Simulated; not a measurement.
# MgHO (doublet): correlated methods under varied settings at scale of all distances = 1.524

What do other methods and options give for MgHO (doublet) at this geometry, and how long do they take?

Computed with an electronic-structure code, Gaussian basis. Level: the settings change from run to run.

28 further runs of the same task are left out: 8 for a known fault of the program, 20 that didn't finish.

## Step 1: The system

The geometry derives from a PBE0/def2-TZVP stationary point (not a proven minimum). All distances are scaled together.

3 atoms, charge 0, spin multiplicity 2.

Atoms are counted from 1 here; the program's logs count them from 0.

No contacts short enough for the rule that draws bonds.

Geometry (Å):

```xyz
3

O     0.00000    0.00000    0.41681
Mg    0.00000    0.00000   -2.27807
H     0.00000    0.00000    1.86126
```

## Step 2: NEVPT2(1,5)/STO-3G

Contents of in.yaml:

```yaml
crystal:
  periodic: [false, false, false]
  atoms:
    - {symbol: O, position_ang: [0.000000, 0.000000, 0.416814]}
    - {symbol: Mg, position_ang: [0.000000, 0.000000, -2.278075]}
    - {symbol: H, position_ang: [0.000000, 0.000000, 1.861261]}
basis:
  gaussian: {orbitals: STO-3G}
magnetization: {spin_polarized: false, initial_magnetization: 1}
correlation: {method: sc_nevpt2, electrons: outside_noble_gas, active_space: {window: {electrons: 1, orbitals: 5}, states: [{multiplicity: 2, weights: [0.5, 0.5]}], root: 1}}
```

Command:

```sh
$ dft run in.yaml --threads 1 --pin off --events-out ev --progress --plain --max-ram 2393MiB
```

The log of the run:

```text
Functional definition: HF
  name "HF"
  cite "Fock, Z. Phys. 61, 126 (1930) doi:10.1007/BF01340294"
  parent pbe
  exchange = exact_x
  correlation = 0
227 factors; integrals over basis functions are off by at most 2.4e-7 eV
mean field evaluation 1: about -7372.7700 eV, gradient 3.3e1 eV
mean field evaluation 2: about -7372.7812 eV, gradient 3.3e1 eV
mean field evaluation 4: about -7378.3744 eV, gradient 1.2e1 eV
mean field evaluation 8: about -7379.2228 eV, gradient 1.5e-1 eV
mean field evaluation 16: about -7375.9148 eV, gradient 7.7e0 eV
mean field evaluation 32: about -7381.7344 eV, gradient 6.9e-4 eV
mean field evaluation 64: about -7379.1717 eV, gradient 1.5e-1 eV
mean field -7381.73437037 eV, -271.2737345919 hartree, gradient 1.8e-6 eV, S^2 0.750000; 6 other end points of the search recorded, 0 dependent functions left out
reference -7381.73437037 eV, -271.2737345919 hartree; 11, 10 occupied and 4, 5 virtual orbitals, 227 factors
state -7381.28547714 eV, -271.2572380699 hartree
state -7375.16189338 eV, -271.0322005173 hartree
state -7381.28547714 eV, -271.2572380699 hartree; corrected -7382.90744438 eV, -271.3168442667 hartree
state -7375.16189338 eV, -271.0322005173 hartree; corrected -7376.60020410 eV, -271.0850574614 hartree
state -7379.21031781 eV, -271.1809773710 hartree
state -7371.59879599 eV, -270.9012591037 hartree
state -7379.21031781 eV, -271.1809773710 hartree; corrected -7379.96103678 eV, -271.2085657846 hartree
state -7371.59879599 eV, -270.9012591037 hartree; corrected -7372.42791090 eV, -270.9317285143 hartree
state -7381.28547714 eV, -271.2572380699 hartree; corrected -7382.90744438 eV, -271.3168442667 hartree
state -7375.16189338 eV, -271.0322005173 hartree; corrected -7376.60020410 eV, -271.0850574614 hartree
Total energy: -7376.60020410 eV, -271.0850574614 hartree
```

Wall time 0.3 s (1 thread of Arm Neoverse V1, shared host).

From the report: 2 determinants; active occupations (of the averaged states) 0.50, 0.50, 0.00, 0.00, 0.00.

## Step 3: CCSD(T) on ROHF/def2-mTZVP

Contents of in.yaml:

```yaml
crystal:
  periodic: [false, false, false]
  atoms:
    - {symbol: O, position_ang: [0.000000, 0.000000, 0.416814]}
    - {symbol: Mg, position_ang: [0.000000, 0.000000, -2.278075]}
    - {symbol: H, position_ang: [0.000000, 0.000000, 1.861261]}
basis:
  gaussian: {orbitals: def2-mTZVP}
magnetization: {spin_polarized: false, initial_magnetization: 1}
correlation: {method: ccsd_t, electrons: outside_noble_gas}
scf: {omitted_lower_state_checks: [cluster_reference]}
```

The command is unchanged.

The log of the run (excerpt; [...] marks lines left out):

```text
Functional definition: HF
  name "HF"
  cite "Fock, Z. Phys. 61, 126 (1930) doi:10.1007/BF01340294"
  parent pbe
[...]
393 factors; integrals over basis functions are off by at most 7.7e-4 eV
[...]
mean field -7480.84432751 eV, -274.9159583378 hartree, gradient 3.7e-6 eV, S^2 0.750000; 5 other end points of the search recorded, 0 dependent functions left out
6 core orbitals not correlated: weight in the atoms' cores, before any rotation towards them, 1.000 or more for the frozen orbitals, at most 0.000 for the correlated occupied ones
reference -7480.84432751 eV, -274.9159583378 hartree; 5, 4 occupied and 30, 31 virtual orbitals, 393 factors
second order -5.44534635 eV of doubles, -0.08046089 eV of singles
cycle   1  -5.87489397 eV  change   -3.5e-1 eV  update   8.2e-2
[...]
cycle  14  -6.26098321 eV  change   -8.8e-8 eV  update   1.1e-5
perturbative correction -0.18707451 eV, -0.0068748616 hartree
Total energy: -7487.29238524 eV, -275.1529200884 hartree
Checks for a lower state left out: cluster_reference
```

Wall time 1.3 s (1 thread of Arm Neoverse V1, shared host).

From the report: correlation -6.4481 eV; T1 0.028; largest double amplitude 0.13.

## Step 4: MRCISD+Q(relaxed)(5,3)/STO-3G

Contents of in.yaml:

```yaml
crystal:
  periodic: [false, false, false]
  atoms:
    - {symbol: O, position_ang: [0.000000, 0.000000, 0.416814]}
    - {symbol: Mg, position_ang: [0.000000, 0.000000, -2.278075]}
    - {symbol: H, position_ang: [0.000000, 0.000000, 1.861261]}
basis:
  gaussian: {orbitals: STO-3G}
magnetization: {spin_polarized: false, initial_magnetization: 1}
correlation: {method: fic_mrcisd_q_relaxed, electrons: outside_noble_gas, active_space: {window: {electrons: 5, orbitals: 3}}}
```

Same command.

The log of the run (excerpt; [...] marks lines left out):

```text
Functional definition: HF
  name "HF"
  cite "Fock, Z. Phys. 61, 126 (1930) doi:10.1007/BF01340294"
  parent pbe
[...]
162 factors; integrals over basis functions are off by at most 6.4e-5 eV
[...]
mean field -7381.73435305 eV, -271.2737339552 hartree, gradient 6.8e-6 eV, S^2 0.750000; 5 other end points of the search recorded, 0 dependent functions left out
reference -7381.73435305 eV, -271.2737339552 hartree; 11, 10 occupied and 4, 5 virtual orbitals, 162 factors
state -7381.73435305 eV, -271.2737339552 hartree
contracted CI cycle   1: correlation 0.00000000 eV, 0.0000000000 hartree, residual 8.05e0 eV
contracted CI cycle   2: correlation -2.69489727 eV, -0.0990356479 hartree, residual 2.14e0 eV
contracted CI cycle   3: correlation -2.83162917 eV, -0.1040604528 hartree, residual 5.25e-1 eV
contracted CI cycle   4: correlation -2.84352894 eV, -0.1044977613 hartree, residual 1.81e-1 eV
[...]
contracted CI cycle  10: correlation -1.68208550 eV, -0.0618155019 hartree, residual 1.39e-2 eV
contracted CI cycle  11: correlation -1.68209198 eV, -0.0618157399 hartree, residual 6.30e-3 eV
contracted CI cycle  12: correlation -1.68209361 eV, -0.0618157999 hartree, residual 3.02e-3 eV
contracted CI cycle  13: correlation -1.68209396 eV, -0.0618158130 hartree, residual 1.61e-3 eV
contracted CI cycle  14: correlation -1.68209407 eV, -0.0618158169 hartree, residual 7.82e-4 eV
contracted CI cycle  15: correlation -1.68209409 eV, -0.0618158178 hartree, residual 3.11e-4 eV
contracted CI cycle  16: correlation -1.68209410 eV, -0.0618158179 hartree, residual 1.28e-4 eV
state -7379.21490940 eV, -271.1811461089 hartree; corrected -7381.08186169 eV, -271.2497553401 hartree
state -7381.73435305 eV, -271.2737339552 hartree; corrected -7384.99553163 eV, -271.3935800575 hartree
WARN: 2 active orbitals are nearly empty or full. The corrections depend on them more than the energy does, and are more stable in an active space without them
Total energy: -7384.99553163 eV, -271.3935800575 hartree
```

It took 0.54 s on 1 thread of Arm Neoverse V1, shared host.

From the report: 1 determinant; active occupations 2.00, 2.00, 1.00. The report marks this result as in doubt.

## Step 5: MRCISD+Q(relaxed)(3,4)/6-31G

Contents of in.yaml:

```yaml
crystal:
  periodic: [false, false, false]
  atoms:
    - {symbol: O, position_ang: [0.000000, 0.000000, 0.416814]}
    - {symbol: Mg, position_ang: [0.000000, 0.000000, -2.278075]}
    - {symbol: H, position_ang: [0.000000, 0.000000, 1.861261]}
basis:
  gaussian: {orbitals: 6-31G}
magnetization: {spin_polarized: false, initial_magnetization: 1}
correlation: {method: fic_mrcisd_q_relaxed, electrons: outside_noble_gas, active_space: {window: {electrons: 3, orbitals: 4}}}
```

The command is unchanged.

The log of the run (excerpt; [...] marks lines left out):

```text
Functional definition: HF
  name "HF"
  cite "Fock, Z. Phys. 61, 126 (1930) doi:10.1007/BF01340294"
  parent pbe
[...]
239 factors; integrals over basis functions are off by at most 3.1e-4 eV
[...]
mean field -7479.56602292 eV, -274.8689815104 hartree, gradient 3.3e-6 eV, S^2 0.750000; 6 other end points of the search recorded, 0 dependent functions left out
reference -7479.56602292 eV, -274.8689815104 hartree; 11, 10 occupied and 13, 14 virtual orbitals, 239 factors
state -7481.18461298 eV, -274.9284635981 hartree
contracted CI cycle   1: correlation 0.00000000 eV, 0.0000000000 hartree, residual 1.31e1 eV
contracted CI cycle   2: correlation -2.43137122 eV, -0.0893512442 hartree, residual 2.76e0 eV
contracted CI cycle   3: correlation -2.57998498 eV, -0.0948126993 hartree, residual 1.33e0 eV
contracted CI cycle   4: correlation -2.61484310 eV, -0.0960937115 hartree, residual 4.77e-1 eV
[...]
contracted CI cycle   4: correlation -3.51879967 eV, -0.1293135028 hartree, residual 4.05e-1 eV
contracted CI cycle   5: correlation -3.52241318 eV, -0.1294462967 hartree, residual 1.66e-1 eV
contracted CI cycle   6: correlation -3.52300631 eV, -0.1294680938 hartree, residual 7.11e-2 eV
contracted CI cycle   7: correlation -3.52314417 eV, -0.1294731601 hartree, residual 3.01e-2 eV
contracted CI cycle   8: correlation -3.52316616 eV, -0.1294739681 hartree, residual 1.35e-2 eV
contracted CI cycle   9: correlation -3.52317142 eV, -0.1294741615 hartree, residual 5.45e-3 eV
contracted CI cycle  10: correlation -3.52317229 eV, -0.1294741936 hartree, residual 2.22e-3 eV
contracted CI cycle  11: correlation -3.52317242 eV, -0.1294741984 hartree, residual 8.16e-4 eV
state -7480.17946272 eV, -274.8915250073 hartree; corrected -7484.02702609 eV, -275.0329203529 hartree
state -7481.18461298 eV, -274.9284635981 hartree; corrected -7484.03021398 eV, -275.0330375059 hartree
Total energy: -7484.03021398 eV, -275.0330375059 hartree
```

It took 2 s on 1 thread of Arm Neoverse V1, shared host.

From the report: 12 determinants; active occupations 1.87, 1.00, 0.13, 0.00.

## Step 6: MRCISD+Q(relaxed)(3,3)/6-31G

Edit in.yaml of step 5 so:

```diff
@@ -9,2 +9,3 @@
 magnetization: {spin_polarized: false, initial_magnetization: 1}
-correlation: {method: fic_mrcisd_q_relaxed, electrons: outside_noble_gas, active_space: {window: {electrons: 3, orbitals: 4}}}
+correlation: {method: fic_mrcisd_q_relaxed, electrons: all, active_space: {window: {electrons: 3, orbitals: 3}, states: [{multiplicity: 2, weights: [1, 1]}, {multiplicity: 4, weights: [1]}], root: 1}}
+scf: {lower_state_search: full}
```

The command is unchanged.

The log of the run (excerpt; [...] marks lines left out):

```text
Functional definition: HF
  name "HF"
  cite "Fock, Z. Phys. 61, 126 (1930) doi:10.1007/BF01340294"
  parent pbe
[...]
433 factors; integrals over basis functions are off by at most 1.7e-7 eV
[...]
mean field -7479.56610470 eV, -274.8689845157 hartree, gradient 3.3e-6 eV, S^2 0.750000; 10 other end points of the search recorded, 0 dependent functions left out
reference -7479.56610470 eV, -274.8689845157 hartree; 11, 10 occupied and 13, 14 virtual orbitals, 433 factors
state -7479.81821019 eV, -274.8782492215 hartree
state -7478.23446717 eV, -274.8200477392 hartree
contracted CI cycle   1: correlation 0.00000000 eV, 0.0000000000 hartree, residual 1.68e1 eV
contracted CI cycle   2: correlation -3.56189445 eV, -0.1308972067 hartree, residual 3.25e0 eV
contracted CI cycle   3: correlation -3.83528323 eV, -0.1409440589 hartree, residual 1.27e0 eV
[...]
contracted CI cycle   4: correlation -3.44276809 eV, -0.1265193937 hartree, residual 3.63e-1 eV
contracted CI cycle   5: correlation -3.44587864 eV, -0.1266337042 hartree, residual 1.18e-1 eV
contracted CI cycle   6: correlation -3.44619445 eV, -0.1266453102 hartree, residual 5.07e-2 eV
contracted CI cycle   7: correlation -3.44625487 eV, -0.1266475306 hartree, residual 2.24e-2 eV
contracted CI cycle   8: correlation -3.44627208 eV, -0.1266481630 hartree, residual 1.64e-2 eV
contracted CI cycle   9: correlation -3.44627975 eV, -0.1266484449 hartree, residual 9.35e-3 eV
contracted CI cycle  10: correlation -3.44628199 eV, -0.1266485272 hartree, residual 4.71e-3 eV
contracted CI cycle  11: correlation -3.44628257 eV, -0.1266485483 hartree, residual 2.66e-3 eV
contracted CI cycle  12: correlation -3.44628273 eV, -0.1266485545 hartree, residual 1.24e-3 eV
state -7477.91422407 eV, -274.8082790221 hartree; corrected -7481.63217863 eV, -274.9449113323 hartree
Total energy: -7482.67288535 eV, -274.9831565988 hartree
```

Run time: 2.1 s. Hardware: 1 thread of Arm Neoverse V1, shared host.

From the report: 4 determinants; active occupations (of the averaged states) 1.31, 1.08, 0.61.

## Step 7: NEVPT4(SD)(1,2)/6-31G

Contents of in.yaml:

```yaml
crystal:
  periodic: [false, false, false]
  atoms:
    - {symbol: O, position_ang: [0.000000, 0.000000, 0.416814]}
    - {symbol: Mg, position_ang: [0.000000, 0.000000, -2.278075]}
    - {symbol: H, position_ang: [0.000000, 0.000000, 1.861261]}
basis:
  gaussian: {orbitals: 6-31G}
magnetization: {spin_polarized: false, initial_magnetization: 1}
correlation: {method: fic_nevpt4_sd, electrons: all, active_space: {window: {electrons: 1, orbitals: 2}, states: [{multiplicity: 2, weights: [1, 0.5]}]}}
```

Same command.

The log of the run (excerpt; [...] marks lines left out):

```text
Functional definition: HF
  name "HF"
  cite "Fock, Z. Phys. 61, 126 (1930) doi:10.1007/BF01340294"
  parent pbe
[...]
433 factors; integrals over basis functions are off by at most 1.7e-7 eV
[...]
mean field -7479.56610470 eV, -274.8689845157 hartree, gradient 3.3e-6 eV, S^2 0.750000; 6 other end points of the search recorded, 0 dependent functions left out
reference -7479.56610470 eV, -274.8689845157 hartree; 11, 10 occupied and 13, 14 virtual orbitals, 433 factors
state -7479.39942283 eV, -274.8628590699 hartree
state -7472.94005787 eV, -274.6254817860 hartree
state -7479.39942283 eV, -274.8628590699 hartree; corrected -7483.83262979 eV, -275.0257764210 hartree
state -7472.94005787 eV, -274.6254817860 hartree; corrected -7477.69960246 eV, -274.8003918235 hartree
state -7478.57474266 eV, -274.8325526329 hartree
state -7474.51568819 eV, -274.6833851323 hartree
state -7478.57474266 eV, -274.8325526329 hartree; corrected -7483.10597921 eV, -274.9990725044 hartree
state -7474.51568819 eV, -274.6833851323 hartree; corrected -7479.08688712 eV, -274.8513735944 hartree
state -7479.39942283 eV, -274.8628590699 hartree; corrected -7483.83262979 eV, -275.0257764210 hartree
state -7472.94005787 eV, -274.6254817860 hartree; corrected -7477.69960246 eV, -274.8003918235 hartree
Total energy: -7481.78828735 eV, -274.9506482218 hartree
```

Run time: 1.3 s. Hardware: 1 thread of Arm Neoverse V1, shared host.

From the report: 1 determinant; active occupations (of the averaged states) 0.67, 0.33.

## Step 8: CASSCF(1,9)/6-31G*

Contents of in.yaml:

```yaml
crystal:
  periodic: [false, false, false]
  atoms:
    - {symbol: O, position_ang: [0.000000, 0.000000, 0.416814]}
    - {symbol: Mg, position_ang: [0.000000, 0.000000, -2.278075]}
    - {symbol: H, position_ang: [0.000000, 0.000000, 1.861261]}
basis:
  gaussian: {orbitals: "6-31G*"}
magnetization: {spin_polarized: false, initial_magnetization: 1}
correlation: {active_space: {window: {electrons: 1, orbitals: 9}}}
accuracy: high
output: {forces: true}
```

The command is unchanged.

The log of the run (excerpt; [...] marks lines left out):

```text
Functional definition: HF
  name "HF"
  cite "Fock, Z. Phys. 61, 126 (1930) doi:10.1007/BF01340294"
  parent pbe
[...]
576 factors; integrals over basis functions are off by at most 3.2e-9 eV
[...]
mean field -7479.73306738 eV, -274.8751202809 hartree, gradient 2.7e-8 eV, S^2 0.750000; 6 other end points of the search recorded, 0 dependent functions left out
reference -7479.73306738 eV, -274.8751202809 hartree; 11, 10 occupied and 25, 26 virtual orbitals, 576 factors
state -7479.73306738 eV, -274.8751202809 hartree
[...]
Total energy: -7479.73306738 eV, -274.8751202809 hartree
Atom 0 at     0.000000     0.000000     0.416814 Å, force     0.000000    -0.000000     6.482463 eV/Å
Atom 1 at     0.000000     0.000000    -2.278075 Å, force    -0.000000     0.000000    -0.094278 eV/Å
Atom 2 at     0.000000     0.000000     1.861261 Å, force    -0.000000     0.000000    -6.388185 eV/Å
Dipole moment:    -0.000000     0.000000     0.745082 e Å
```

Wall time 4 s (1 thread of Arm Neoverse V1, shared host).

From the report: 9 determinants; active occupations 1.00, 0.00, 0.00, 0.00, 0.00, 0.00, 0.00, 0.00, 0.00. 

## Step 9: CASSCF(1,3)/def2-mTZVP

Contents of in.yaml:

```yaml
crystal:
  periodic: [false, false, false]
  atoms:
    - {symbol: O, position_ang: [0.000000, 0.000000, 0.416814]}
    - {symbol: Mg, position_ang: [0.000000, 0.000000, -2.278075]}
    - {symbol: H, position_ang: [0.000000, 0.000000, 1.861261]}
basis:
  gaussian: {orbitals: def2-mTZVP}
magnetization: {spin_polarized: false, initial_magnetization: 1}
correlation: {active_space: {window: {electrons: 1, orbitals: 3}, states: [{multiplicity: 2, weights: [0.5, 0.5, 1]}], root: 2}}
scf: {lower_state_search: full}
```

Launched as before.

The log of the run (excerpt; [...] marks lines left out):

```text
Functional definition: HF
  name "HF"
  cite "Fock, Z. Phys. 61, 126 (1930) doi:10.1007/BF01340294"
  parent pbe
[...]
669 factors; integrals over basis functions are off by at most 2.4e-7 eV
[...]
mean field -7480.84433231 eV, -274.9159585138 hartree, gradient 3.1e-6 eV, S^2 0.750000; 8 other end points of the search recorded, 0 dependent functions left out
reference -7480.84433231 eV, -274.9159585138 hartree; 11, 10 occupied and 30, 31 virtual orbitals, 669 factors
state -7480.00824870 eV, -274.8852330079 hartree
state -7473.71933327 eV, -274.6541196286 hartree
state -7473.71933327 eV, -274.6541196286 hartree
an earlier search ended where averaged states of different weights were degenerate, so these states were given the mean of their weights and the orbitals were optimised with it
Total energy: -7473.71933327 eV, -274.6541196286 hartree
```

Run time: 3 s. Hardware: 1 thread of Arm Neoverse V1, shared host.

From the report: 3 determinants; active occupations (of the averaged states) 0.38, 0.37, 0.25.

## Step 10: CCSDT(Q)/B on ROHF/6-31G

Contents of in.yaml:

```yaml
crystal:
  periodic: [false, false, false]
  atoms:
    - {symbol: O, position_ang: [0.000000, 0.000000, 0.416814]}
    - {symbol: Mg, position_ang: [0.000000, 0.000000, -2.278075]}
    - {symbol: H, position_ang: [0.000000, 0.000000, 1.861261]}
basis:
  gaussian: {orbitals: 6-31G}
magnetization: {spin_polarized: false, initial_magnetization: 1}
correlation: {method: ccsdt_q_b, electrons: all}
```

Launched as before.

The log of the run (excerpt; [...] marks lines left out):

```text
Functional definition: HF
  name "HF"
  cite "Fock, Z. Phys. 61, 126 (1930) doi:10.1007/BF01340294"
  parent pbe
[...]
433 factors; integrals over basis functions are off by at most 1.7e-7 eV
[...]
mean field -7479.56610470 eV, -274.8689845157 hartree, gradient 3.3e-6 eV, S^2 0.750000; 6 other end points of the search recorded, 0 dependent functions left out
[...]
determinant -7479.56610470 eV, -274.8689845157 hartree, with singles and doubles -7483.99538278 eV, -275.0317574829 hartree
determinant -7478.58106616 eV, -274.8327850171 hartree, with singles and doubles -7483.20065645 eV, -275.0025518289 hartree
determinant -7474.53424777 eV, -274.6840671841 hartree, with singles and doubles -7479.07277101 eV, -274.8508548369 hartree
reference -7479.56610470 eV, -274.8689845157 hartree; 11, 10 occupied and 13, 14 virtual orbitals, 433 factors
second order -3.59688681 eV of doubles, -0.01796816 eV of singles
cycle   1  -3.99984216 eV  change   -3.8e-1 eV  update   9.6e-2
[...]
cycle  25  -4.52231137 eV  change   -2.0e-7 eV  update   1.8e-6
perturbative correction -0.01350006 eV, -0.0004961182 hartree
Total energy: -7484.10191614 eV, -275.0356725115 hartree
```

It took 21 s on 1 thread of Arm Neoverse V1, shared host; peak memory 0.51 GiB.

From the report: correlation -4.5358 eV; T1 0.016; largest double amplitude 0.12.

## Step 11: The runs in one table

Where basis and cores are those of an earlier FCI/6-31G run (-7483.9994 eV), and the state is the same kind, the miss against it is given. † marks a result that the program doubts.

| level | correlated | functions | energy (eV) | from FCI (meV) | time |
| --- | --- | --- | --- | --- | --- |
| NEVPT2(1,5)/STO-3G (excited root 1 of an average) | outside noble gas | 15 | -7376.6002 |  | 0.3 s |
| CCSD(T) on ROHF/def2-mTZVP | outside noble gas | 41 | -7487.2924 |  | 1.3 s |
| MRCISD+Q(relaxed)(5,3)/STO-3G † | outside noble gas | 15 | -7384.9955 |  | 0.54 s |
| MRCISD+Q(relaxed)(3,4)/6-31G | outside noble gas | 24 | -7484.0302 | -30.9 | 2 s |
| MRCISD+Q(relaxed)(3,3)/6-31G (excited root 1 of an average) | all | 24 | -7482.6729 |  | 2.1 s |
| NEVPT4(SD)(1,2)/6-31G (mean of several states) | all | 24 | -7481.7883 |  | 1.3 s |
| CASSCF(1,9)/6-31G* |  | 36 | -7479.7331 |  | 4 s |
| CASSCF(1,3)/def2-mTZVP (excited root 2 of an average) |  | 41 | -7473.7193 |  | 3 s |
| CCSDT(Q)/B on ROHF/6-31G | all | 24 | -7484.1019 |  | 21 s |

## Step 12: What came out

| quantity | value |
| --- | --- |
| runs | 9 |
| quickest | NEVPT2(1,5)/STO-3G (excited root 1 of an average), 0.3 s |
| slowest | CCSDT(Q)/B on ROHF/6-31G, 21 s |

What this shows: Total energies in different bases, with other cores or another treatment of relativity can't be set against each other. CCSDT(Q)/B on ROHF/6-31G took 68 times as long as NEVPT2(1,5)/STO-3G (excited root 1 of an average); the jobs differ in more than the method.
